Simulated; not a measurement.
Task: YN (rock salt, Fm-3m) is relaxed with plane-wave PAW PBEsol. What lattice parameters of the conventional cell result?

Result: a = 4.856 Å.

Task: Is it a metal or does it have a gap at this level?

Result: A gap of 0.07 eV, indirect.

Measured, for comparison: a (Å) 4.877 [temperature not stated; as given in G. Soto, M.G. Moreno-Armenta, A. Reyes-Serrato, Computational Materials Science (2007), arXiv:cond-mat/0703568] against 4.856. The calculation is for a static lattice.

Symmetry was held in the PBEsol relaxation. No spin polarisation was allowed. Spin–orbit coupling is left out wherever it is not named.

Potentials: the later of the program's two PAW sets.
